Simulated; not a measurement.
**AlH₃SSi: one molecule under many settings**

Aim: run AlH₃SSi under a spread of inputs, and see what each costs and gives.

Method: the settings change from run to run; program: unnamed code, Gaussian basis.

## 1. The relaxed structure

The structure was relaxed beforehand with PBE0-D4 in a triple-zeta def2 set.

SMILES `[AlH]1[SiH2][S]1`, 6 atoms, charge 0, spin multiplicity 1.

Atoms are counted from 1 here; the program's logs count them from 0.

Bond lengths: Al1–Si2 2.318 Å, Al1–S3 2.171 Å, Al1–H4 1.572 Å, Si2–S3 2.201 Å, Si2–H5 1.487 Å, Si2–H6 1.487 Å. Angles: Si2–Al1–S3 58.6°, Si2–Al1–H4 165.3°, S3–Al1–H4 136.1°, Al1–Si2–S3 57.3°, Al1–Si2–H5 125.2°, Al1–Si2–H6 125.2°, S3–Si2–H5 112.5°, S3–Si2–H6 112.5°, H5–Si2–H6 108.7°, Al1–S3–Si2 64.0°.

## 2. B3LYP5/def2-TZVP

Set apart from the defaults: charge -1, multiplicity 2.

File in.yaml:

```yaml
crystal:
  periodic: [false, false, false]
  atoms:
    - {symbol: Al, position_ang: [-1.021736, -0.745368, -0.595012]}
    - {symbol: Si, position_ang: [0.854449, 0.186327, 0.397591]}
    - {symbol: S, position_ang: [-0.918079, 1.374855, -0.142191]}
    - {symbol: H, position_ang: [-2.078317, -1.714965, -1.239595]}
    - {symbol: H, position_ang: [2.076217, 0.627536, -0.325152]}
    - {symbol: H, position_ang: [1.129667, 0.207515, 1.858259]}
basis:
  gaussian: {orbitals: def2-TZVP}
total_charge: -1
magnetization: {spin_polarized: true, initial_magnetization: 1}
hamiltonian: {xc: {name: B3LYP5}}
output: {forces: true}
```

Started as:

```bash
$ dft run in.yaml --threads 2 --pin off --events-out ev --progress --plain --max-ram 4352MiB
```

Standard output (excerpt; [...] marks lines left out):

```text
Functional definition: B3LYP5
  name "B3LYP5"
  cite "Stephens, Devlin, Chabalowski & Frisch, J. Phys. Chem. 98, 11623 (1994) doi:10.1021/j100096a001"
  cite "Becke, Phys. Rev. A 38, 3098 (1988) doi:10.1103/PhysRevA.38.3098"
  cite "Lee, Yang & Parr, Phys. Rev. B 37, 785 (1988) doi:10.1103/PhysRevB.37.785"
  cite "Vosko, Wilk & Nusair, Can. J. Phys. 58, 1200 (1980) doi:10.1139/p80-159"
[...]
923 factors; their error is unknown
[...]
mean field -25357.22195406 eV, -931.8607190694 hartree, gradient 5.2e-5 eV, S^2 0.756170; 2 other end points of the search recorded, 0 dependent functions left out
[...]
reference -25357.22219655 eV, -931.8607279806 hartree; 24, 23 occupied and 105, 106 virtual orbitals, 923 factors
Total energy: -25357.22219655 eV, -931.8607279806 hartree
Atom 0 at    -1.021736    -0.745368    -0.595012 Å, force     0.039121    -1.336794    -0.240202 eV/Å
Atom 1 at     0.854449     0.186327     0.397591 Å, force    -0.495781    -0.682451    -0.346193 eV/Å
Atom 2 at    -0.918079     1.374855    -0.142191 Å, force     0.033974     1.621257     0.326613 eV/Å
Atom 3 at    -2.078317    -1.714965    -1.239595 Å, force    -0.073209    -0.088428    -0.048748 eV/Å
Atom 4 at     2.076217     0.627536    -0.325152 Å, force     0.247523     0.243025     0.155266 eV/Å
Atom 5 at     1.129667     0.207515     1.858259 Å, force     0.248371     0.243390     0.153264 eV/Å
Dipole moment:     0.297487     0.295754     0.185863 e Å
```

Run time: 6 s. Hardware: 2 threads of Arm Neoverse V1, shared host.

Largest force 1.654 eV/Å, ⟨S²⟩ 0.756.

## 3. wPBEh/def2-mTZVPP

Options: multiplicity 3, relativity set to none.

in.yaml, as its differences from that of step 2:

```diff
@@ -10,6 +10,5 @@
 basis:
-  gaussian: {orbitals: def2-TZVP}
-total_charge: -1
-magnetization: {spin_polarized: true, initial_magnetization: 1}
-hamiltonian: {xc: {name: B3LYP5}}
+  gaussian: {orbitals: def2-mTZVPP}
+magnetization: {spin_polarized: true, initial_magnetization: 2}
+hamiltonian: {xc: {name: wPBEh}, pseudopotentials: {relativity: none}}
 output: {forces: true}
```

Launched as before.

Standard output (excerpt; [...] marks lines left out):

```text
Functional definition: wPBEh
  name "wPBEh"
  cite "Heyd, Scuseria & Ernzerhof, J. Chem. Phys. 118, 8207 (2003) doi:10.1063/1.1564060"
  cite "Krukau, Vydrov, Izmaylov & Scuseria, J. Chem. Phys. 125, 224106 (2006) doi:10.1063/1.2404663"
  cite "Heyd & Scuseria, J. Chem. Phys. 120, 7274 (2004) doi:10.1063/1.1668634"
  cite "Ernzerhof & Perdew, J. Chem. Phys. 109, 3313 (1998) doi:10.1063/1.476928"
  cite "Perdew, Burke & Ernzerhof, Phys. Rev. Lett. 77, 3865 (1996) doi:10.1103/PhysRevLett.77.3865"
  parent pbe
[...]
832 factors; integrals over basis functions are off by at most 7.9e-4 eV
91 factors; integrals over basis functions are off by at most 5.3e-7 eV
[...]
mean field -25347.91662333 eV, -931.5187544725 hartree, gradient 9.2e-6 eV, S^2 2.008410; 4 other end points of the search recorded, 0 dependent functions left out
[...]
reference -25347.91666861 eV, -931.5187561363 hartree; 24, 22 occupied and 67, 69 virtual orbitals, 832 factors
Total energy: -25347.91666861 eV, -931.5187561363 hartree
Atom 0 at    -1.021736    -0.745368    -0.595012 Å, force    -1.600078    -1.572720    -0.996234 eV/Å
Atom 1 at     0.854449     0.186327     0.397591 Å, force     0.222604     1.831636     0.448895 eV/Å
Atom 2 at    -0.918079     1.374855    -0.142191 Å, force     1.063568     0.383368     0.534832 eV/Å
Atom 3 at    -2.078317    -1.714965    -1.239595 Å, force     0.264600    -0.128419     0.090010 eV/Å
Atom 4 at     2.076217     0.627536    -0.325152 Å, force     0.037926    -0.251043    -0.069351 eV/Å
Atom 5 at     1.129667     0.207515     1.858259 Å, force     0.011380    -0.262821    -0.008153 eV/Å
Dipole moment:     0.443164    -0.103242     0.172259 e Å
```

Wall time 6 s (2 threads of Arm Neoverse V1, shared host).

Largest force 2.455 eV/Å, dipole 2.34 D, ⟨S²⟩ 2.008.

## 4. B3LYP5/6-31G

This run has finite nuclei.

in.yaml, as its differences from that of step 3:

```diff
@@ -10,5 +10,3 @@
 basis:
-  gaussian: {orbitals: def2-mTZVPP}
-magnetization: {spin_polarized: true, initial_magnetization: 2}
-hamiltonian: {xc: {name: wPBEh}, pseudopotentials: {relativity: none}}
-output: {forces: true}
+  gaussian: {orbitals: 6-31G, nuclear_model: gaussian}
+hamiltonian: {xc: {name: B3LYP5}}
```

The command is unchanged.

Standard output (excerpt; [...] marks lines left out):

```text
Functional definition: B3LYP5
  name "B3LYP5"
  cite "Stephens, Devlin, Chabalowski & Frisch, J. Phys. Chem. 98, 11623 (1994) doi:10.1021/j100096a001"
  cite "Becke, Phys. Rev. A 38, 3098 (1988) doi:10.1103/PhysRevA.38.3098"
  cite "Lee, Yang & Parr, Phys. Rev. B 37, 785 (1988) doi:10.1103/PhysRevB.37.785"
  cite "Vosko, Wilk & Nusair, Can. J. Phys. 58, 1200 (1980) doi:10.1139/p80-159"
[...]
514 factors; integrals over basis functions are off by at most 1.9e-4 eV
[...]
mean field -25352.57152232 eV, -931.6898188550 hartree, gradient 7.5e-5 eV, S^2 0.000000; 0 other end points of the search recorded, 0 dependent functions left out
reference -25352.57177269 eV, -931.6898280560 hartree; 23, 23 occupied and 22, 22 virtual orbitals, 514 factors
Total energy: -25352.57177269 eV, -931.6898280560 hartree
```

Wall time 0.8 s (2 threads of Arm Neoverse V1, shared host).

## 5. rPW86-PBE/def2-TZVPP

Set apart from the defaults: D3(BJ) dispersion, relativity set to none, the search for lower states set to full.

in.yaml, as its differences from that of step 4:

```diff
@@ -10,3 +10,5 @@
 basis:
-  gaussian: {orbitals: 6-31G, nuclear_model: gaussian}
-hamiltonian: {xc: {name: B3LYP5}}
+  gaussian: {orbitals: def2-TZVPP}
+hamiltonian: {xc: {name: rPW86-PBE}, dispersion: d3bj, pseudopotentials: {relativity: none}}
+scf: {lower_state_search: full}
+output: {forces: true}
```

The command is unchanged.

Standard output (excerpt; [...] marks lines left out):

```text
Functional definition: rPW86-PBE
  name "rPW86-PBE"
  cite "Murray, Lee & Langreth, J. Chem. Theory Comput. 5, 2754 (2009) doi:10.1021/ct900365q"
  cite "Perdew, Burke & Ernzerhof, Phys. Rev. Lett. 77, 3865 (1996) doi:10.1103/PhysRevLett.77.3865"
  parent pbe
[...]
1018 factors; their error is unknown
[...]
mean field -25385.64021676 eV, -932.9050709611 hartree, gradient 7.8e-6 eV, S^2 0.000000; 0 other end points of the search recorded, 0 dependent functions left out
[...]
reference -25385.64032705 eV, -932.9050750142 hartree; 23, 23 occupied and 145, 145 virtual orbitals, 1018 factors
Total energy: -25385.78377348 eV, -932.9103465732 hartree
Atom 0 at    -1.021736    -0.745368    -0.595012 Å, force    -0.051105    -0.298664    -0.079606 eV/Å
Atom 1 at     0.854449     0.186327     0.397591 Å, force     0.267476    -0.197491     0.077992 eV/Å
Atom 2 at    -0.918079     1.374855    -0.142191 Å, force    -0.286860     0.465563    -0.034806 eV/Å
Atom 3 at    -2.078317    -1.714965    -1.239595 Å, force    -0.029995    -0.007851    -0.014512 eV/Å
Atom 4 at     2.076217     0.627536    -0.325152 Å, force     0.071959     0.028865    -0.024606 eV/Å
Atom 5 at     1.129667     0.207515     1.858259 Å, force     0.028527     0.009579     0.075537 eV/Å
Dipole moment:    -0.007740    -0.353875    -0.071432 e Å
```

Run time: 6 s. Hardware: 2 threads of Arm Neoverse V1, shared host.

Largest force 0.548 eV/Å, dipole 1.73 D.

## 6. B97M-V/cc-pVTZ

in.yaml, as its differences from that of step 5:

```diff
@@ -10,5 +10,3 @@
 basis:
-  gaussian: {orbitals: def2-TZVPP}
-hamiltonian: {xc: {name: rPW86-PBE}, dispersion: d3bj, pseudopotentials: {relativity: none}}
-scf: {lower_state_search: full}
-output: {forces: true}
+  gaussian: {orbitals: cc-pVTZ}
+hamiltonian: {xc: {name: B97M-V}}
```

Launched as before.

Standard output (excerpt; [...] marks lines left out):

```text
Functional definition: B97M-V
  name "B97M-V"
  cite "Mardirossian & Head-Gordon, J. Chem. Phys. 142, 074111 (2015) doi:10.1063/1.4907719"
  cite "Becke, J. Chem. Phys. 107, 8554 (1997) doi:10.1063/1.475007"
  cite "Vydrov & Van Voorhis, J. Chem. Phys. 133, 244103 (2010) doi:10.1063/1.3521275"
  # Of w^i u^j: cxij and so on, Table III.
[...]
  gx(w, u) = cx00 + cx01*u + cx02*u^2 + (cx10 + cx11*u)*w
  gss(w, u) = css00 + css02*u^2 + css10*w + (css32*w^3 + css42*w^4)*u^2
  gos(w, u) = cos00 + cos01*u + cos03*u^3 + cos10*w + cos32*w^3*u^2
[...]
      + integral(e_c_pw_mod_opposite_spin*gos(b97_w_opposite, b97_u_opposite)) + vv10(b, c)
996 factors; their error is unknown
[...]
mean field -25354.41846636 eV, -931.7576927966 hartree, gradient 2.5e-5 eV, S^2 0.000000; 0 other end points of the search recorded, 0 dependent functions left out
reference -25354.41852706 eV, -931.7576950275 hartree; 23, 23 occupied and 121, 121 virtual orbitals, 996 factors
Total energy: -25354.41852706 eV, -931.7576950275 hartree
```

It took 8 s on 2 threads of Arm Neoverse V1, shared host.

## 7. B3LYP/def2-TZVPD

Options: the search for lower states set to full.

in.yaml, as its differences from that of step 6:

```diff
@@ -10,3 +10,4 @@
 basis:
-  gaussian: {orbitals: cc-pVTZ}
-hamiltonian: {xc: {name: B97M-V}}
+  gaussian: {orbitals: def2-TZVPD}
+hamiltonian: {xc: {name: B3LYP}}
+scf: {lower_state_search: full}
```

The command is unchanged.

Standard output (excerpt; [...] marks lines left out):

```text
Functional definition: B3LYP
  name "B3LYP"
  cite "Stephens, Devlin, Chabalowski & Frisch, J. Phys. Chem. 98, 11623 (1994) doi:10.1021/j100096a001"
  cite "Becke, Phys. Rev. A 38, 3098 (1988) doi:10.1103/PhysRevA.38.3098"
  cite "Lee, Yang & Parr, Phys. Rev. B 37, 785 (1988) doi:10.1103/PhysRevB.37.785"
  cite "Vosko, Wilk & Nusair, Can. J. Phys. 58, 1200 (1980) doi:10.1139/p80-159"
[...]
1018 factors; their error is unknown
[...]
mean field -25361.91522986 eV, -932.0331937737 hartree, gradient 2.1e-5 eV, S^2 0.000000; 0 other end points of the search recorded, 0 dependent functions left out
reference -25361.91549762 eV, -932.0332036136 hartree; 23, 23 occupied and 136, 136 virtual orbitals, 1018 factors
Total energy: -25361.91549762 eV, -932.0332036136 hartree
```

Wall time 3.7 s (2 threads of Arm Neoverse V1, shared host).

## 8. BLYP/cc-pVDZ

in.yaml, as its differences from that of step 7:

```diff
@@ -10,4 +10,4 @@
 basis:
-  gaussian: {orbitals: def2-TZVPD}
-hamiltonian: {xc: {name: B3LYP}}
-scf: {lower_state_search: full}
+  gaussian: {orbitals: cc-pVDZ}
+hamiltonian: {xc: {name: BLYP}}
+output: {forces: true}
```

The command is unchanged.

Standard output (excerpt; [...] marks lines left out):

```text
Functional definition: BLYP
  name "BLYP"
  cite "Becke, Phys. Rev. A 38, 3098 (1988) doi:10.1103/PhysRevA.38.3098"
  cite "Lee, Yang & Parr, Phys. Rev. B 37, 785 (1988) doi:10.1103/PhysRevB.37.785"
[...]
916 factors; their error is unknown
[...]
mean field -25358.82468400 eV, -931.9196183084 hartree, gradient 1.7e-5 eV, S^2 0.000000; 0 other end points of the search recorded, 0 dependent functions left out
[...]
reference -25358.82502626 eV, -931.9196308859 hartree; 23, 23 occupied and 46, 46 virtual orbitals, 916 factors
Total energy: -25358.82502626 eV, -931.9196308859 hartree
Atom 0 at    -1.021736    -0.745368    -0.595012 Å, force    -0.180757    -0.738863    -0.220497 eV/Å
Atom 1 at     0.854449     0.186327     0.397591 Å, force     0.620507    -0.463044     0.179955 eV/Å
Atom 2 at    -0.918079     1.374855    -0.142191 Å, force    -0.669583     1.175860    -0.064079 eV/Å
Atom 3 at    -2.078317    -1.714965    -1.239595 Å, force    -0.136454    -0.107359    -0.079807 eV/Å
Atom 4 at     2.076217     0.627536    -0.325152 Å, force     0.295189     0.116429    -0.166221 eV/Å
Atom 5 at     1.129667     0.207515     1.858259 Å, force     0.071097     0.016977     0.350650 eV/Å
Dipole moment:     0.008128    -0.342699    -0.062403 e Å
```

Wall time 1 s (2 threads of Arm Neoverse V1, shared host).

Largest force 1.355 eV/Å, dipole 1.67 D.

## 9. wB97X/cc-pVDZ

This run has charge +1, multiplicity 2, atoms shaken by 0.15 Å.

File in.yaml:

```yaml
crystal:
  periodic: [false, false, false]
  atoms:
    - {symbol: Al, position_ang: [-1.285223, -0.722445, -0.500021]}
    - {symbol: Si, position_ang: [0.953708, 0.065003, 0.339070]}
    - {symbol: S, position_ang: [-0.749231, 1.326271, -0.378983]}
    - {symbol: H, position_ang: [-2.035063, -1.613366, -0.879511]}
    - {symbol: H, position_ang: [2.321445, 0.630923, -0.217272]}
    - {symbol: H, position_ang: [1.097043, 0.363181, 2.116258]}
basis:
  gaussian: {orbitals: cc-pVDZ}
total_charge: 1
magnetization: {spin_polarized: true, initial_magnetization: 1}
hamiltonian: {xc: {name: wB97X}}
output: {forces: true}
```

Same command.

Standard output (excerpt; [...] marks lines left out):

```text
Functional definition: wB97X
  name "wB97X"
  cite "Chai & Head-Gordon, J. Chem. Phys. 128, 084106 (2008) doi:10.1063/1.2834918"
  cite "Becke, J. Chem. Phys. 107, 8554 (1997) doi:10.1063/1.475007"
[...]
  # The coefficients of nought are those of the uniform gas.
[...]
      + exact_x_lr(omega)
[...]
      + integral(e_c_pw_opposite_spin*poly(b97_u_opposite, 1, cos1, cos2, cos3, cos4))
687 factors; integrals over basis functions are off by at most 1.4e-3 eV
239 factors; integrals over basis functions are off by at most 1.2e-5 eV
[...]
mean field -25348.28696162 eV, -931.5323641535 hartree, gradient 6.3e-6 eV, S^2 0.756774; 2 other end points of the search recorded, 0 dependent functions left out
[...]
reference -25348.28693012 eV, -931.5323629960 hartree; 23, 22 occupied and 46, 47 virtual orbitals, 687 factors
Total energy: -25348.28693012 eV, -931.5323629960 hartree
Atom 0 at    -1.285223    -0.722445    -0.500021 Å, force     5.199197     6.887007     2.532441 eV/Å
Atom 1 at     0.953708     0.065003     0.339070 Å, force     1.761567     2.848516     2.986616 eV/Å
Atom 2 at    -0.749231     1.326271    -0.378983 Å, force     0.673641    -0.395901     0.155596 eV/Å
Atom 3 at    -2.035063    -1.613366    -0.879511 Å, force    -5.932227    -7.376386    -2.874994 eV/Å
Atom 4 at     2.321445     0.630923    -0.217272 Å, force    -1.272227    -0.943940     0.057009 eV/Å
Atom 5 at     1.097043     0.363181     2.116258 Å, force    -0.429951    -1.019295    -2.856667 eV/Å
Dipole moment:    -0.054997    -0.732373     0.011682 e Å
```

Run time: 12 s. Hardware: 2 threads of Arm Neoverse V1, shared host.

Largest force 9.893 eV/Å, ⟨S²⟩ 0.757.

## 10. HSE06/def2-TZVP

Options: multiplicity 3, atoms shaken by 0.08 Å, density fitting with def2-universal-jkfit, a point charge of -1.00 e beside it, the search for lower states set to light.

File in.yaml:

```yaml
crystal:
  periodic: [false, false, false]
  atoms:
    - {symbol: Al, position_ang: [-1.065033, -0.700771, -0.579074]}
    - {symbol: Si, position_ang: [0.929046, 0.174670, 0.408746]}
    - {symbol: S, position_ang: [-0.875920, 1.409192, -0.317898]}
    - {symbol: H, position_ang: [-2.047674, -1.692258, -1.128185]}
    - {symbol: H, position_ang: [2.102298, 0.604687, -0.242726]}
    - {symbol: H, position_ang: [1.121343, 0.259781, 1.796736]}
basis:
  gaussian: {orbitals: def2-TZVP, fitting: {mean_field: def2-universal-jkfit}, point_charges: [{charge: -1.00, position_ang: [6.317, -0.610, 0.823]}]}
magnetization: {spin_polarized: true, initial_magnetization: 2}
hamiltonian: {xc: {name: HSE06}}
scf: {lower_state_search: light}
```

Launched as before.

Standard output (excerpt; [...] marks lines left out):

```text
Functional definition: HSE06
  name "HSE06"
  cite "Heyd, Scuseria & Ernzerhof, J. Chem. Phys. 118, 8207 (2003) doi:10.1063/1.1564060"
  cite "Krukau, Vydrov, Izmaylov & Scuseria, J. Chem. Phys. 125, 224106 (2006) doi:10.1063/1.2404663"
  cite "Heyd & Scuseria, J. Chem. Phys. 120, 7274 (2004) doi:10.1063/1.1668634"
  cite "Ernzerhof & Perdew, J. Chem. Phys. 109, 3313 (1998) doi:10.1063/1.476928"
  cite "Perdew, Burke & Ernzerhof, Phys. Rev. Lett. 77, 3865 (1996) doi:10.1103/PhysRevLett.77.3865"
  parent pbe
[...]
  # The whole range is PBE's own exchange, as in plane waves. The composition of these papers is wPBEh.
[...]
438 factors; integrals over basis functions are off by at most 6.1e-1 eV
438 factors; integrals over basis functions are off by at most 1.8e-7 eV
[...]
mean field -25346.56051709 eV, -931.4689184873 hartree, gradient 6.4e-5 eV, S^2 2.008343; 3 other end points of the search recorded, 0 dependent functions left out
reference -25346.56056205 eV, -931.4689201394 hartree; 24, 22 occupied and 105, 107 virtual orbitals, 438 factors
Total energy: -25346.56056205 eV, -931.4689201394 hartree
```

Wall time 5.5 s (2 threads of Arm Neoverse V1, shared host).

⟨S²⟩ 2.008.

## 11. The runs in one table

```tsv
level	charge	multiplicity	geometry	functions	energy (eV)	time
B3LYP5/def2-TZVP	-1	2	relaxed	129	-25357.222	6 s
wPBEh/def2-mTZVPP	0	3	relaxed	91	-25347.917	6 s
B3LYP5/6-31G	0	1	relaxed	45	-25352.572	0.8 s
rPW86-PBE/def2-TZVPP	0	1	relaxed	168	-25385.784	6 s
B97M-V/cc-pVTZ	0	1	relaxed	144	-25354.419	8 s
B3LYP/def2-TZVPD	0	1	relaxed	159	-25361.915	3.7 s
BLYP/cc-pVDZ	0	1	relaxed	69	-25358.825	1 s
wB97X/cc-pVDZ	1	2	shaken	69	-25348.287	12 s
HSE06/def2-TZVP	0	3	shaken, point charge	129	-25346.561	5.5 s
```

## 12. Outcome

| quantity | value |
| --- | --- |
| runs | 9 |
| quickest | B3LYP5/6-31G, 0.8 s |
| slowest | wB97X/cc-pVDZ, 12 s |
| spread of total energies, same state and geometry | 33.2 eV |
| dipole, same state and geometry | 1.67 to 1.73 D |

**Reading.** wB97X/cc-pVDZ took 15 times as long as B3LYP5/6-31G. The jobs differ in tasks and options as well as level. Total energies at one charge and spin differ by 33 eV between levels, so only differences within one level mean anything. At the PBE0-D4/def2-TZVP geometry and in the same state, runs without warnings or point charges leave forces up to 1.35 eV/Å (BLYP/cc-pVDZ).
